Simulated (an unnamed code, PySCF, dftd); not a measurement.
Species: C4H6, charge 0, singlet. C4H6 (SMILES C=C1CC1).
B3LYP-D3(BJ)/def2-TZVP minimum from the unnamed code:
```
C
C 1 1.3155
H 2 1.0836 1 121.33
H 2 1.0836 3 117.34 1 180.00
C 1 1.4618 2 148.28 3 0.00
H 5 1.0841 1 118.81 2 -73.51
H 5 1.0841 6 114.33 1 -148.44
C 1 1.4618 2 148.28 3 180.00
H 8 1.0841 1 118.81 2 73.51
H 8 1.0841 9 114.33 1 148.44
```
Charge 0, spin multiplicity 1.

Quantity: enthalpy of formation at 298 K (by atomisation, with ideal-gas terms from PySCF's Hessian at B3LYP-D3(BJ)/def2-TZVP and the atoms' measured values of the G2/97 table; no spin-orbit terms), in kcal/mol. Radicals and triplets start from unrestricted determinants; spin-orbit coupling is neglected. Correlated methods leave the cores frozen. Rows without X2C or -DK are non-relativistic. CBS(X,Y): correlation extrapolated as X^-3, Hartree-Fock from the larger set. A bracket is a step between two methods taken in the basis named. Functionals run without relativity, which enters their misses. Double hybrids freeze cores in their MP2 part. '+ core + X2C': CCSD(T) terms for core correlation (cc-pwCVTZ) and scalar relativity (cc-pVTZ-DK). For partners of very few electrons the exact lower level stands in for a higher one.

Measured: 47.9 kcal/mol, 200.4 kJ/mol (G2/97 table in ASE (Curtiss et al.)); atomic spin-orbit terms, which the calculations lack, would raise the computed values.

| level | program | enthalpy of formation at 298 K (kcal/mol) | error against that value |
|---|---|---|---|
| PBE-D3(BJ)/def2-TZVPD | unnamed code + dftd3 | 17.5 | -30.4 |
| PBE-D4/def2-TZVPD | unnamed code + dftd4 | 17.8 | -30.1 |
| r2SCAN-D3(BJ)/def2-TZVPD | unnamed code + dftd3 | 42.1 | -5.8 |
| r2SCAN/def2-TZVPD | unnamed code | 43.1 | -4.8 |
| B3LYP/def2-TZVPD | unnamed code | 51.0 | 3.1 |
| r2SCANh/def2-TZVPD | unnamed code | 48.0 | 0.1 |
| CAM-B3LYP/def2-TZVPD | unnamed code | 45.5 | -2.4 |
| B2PLYP/def2-TZVPD | unnamed code | 57.3 | 9.4 |
| CCSD/cc-pVQZ | unnamed code | 73.7 | 25.8 |
| CCSD(T)/cc-pVDZ | unnamed code | 119.0 | 71.1 |
| CCSD(T)/CBS(cc-pVTZ,cc-pVQZ) | unnamed code | 49.6 | 1.7 |
| CCSDT(Q)/cc-pVDZ | unnamed code | 118.5 | 70.6 |
| CCSD(T)/CBS(cc-pVTZ,cc-pVQZ) + [CCSDT(Q) - CCSD(T)]/cc-pVDZ + core + X2C | unnamed code | 45.1 | -2.8 |

The highest level lies far from the tabulated value, which was not checked at its source: another state or conformer, missing terms or a fault of the table are possible.
